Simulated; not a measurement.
PbCl2 (Pnma, No. 62), treated with r²SCAN (PAW).

Settings: plane-wave cutoff 500 eV, 8×4×4 k mesh (along the axes of the cell as run), gaussian smearing 0.02 eV, scalar-relativistic PAW data made under PBE.

Computed at the level's own relaxed cell.

### Question
Predict the volume per atom and band gap.

### Answer

* **volume per atom**: 26.70 Å³/atom
* **band gap**: 4.32 eV (on the SCF k mesh)

Measured, for comparison: band gap 4.86 eV (temperature not stated, no zero-point or thermal correction; as tabulated in Jishi et al. (2016), arXiv:1606.03425).

Spin–orbit coupling is not included; with these elements it can move the gap by several tenths of an eV or more.

The computed numbers hold no vibrational or temperature effects.

It cost roughly 13 core-minutes of CPU time.

The program is an electronic-structure code.
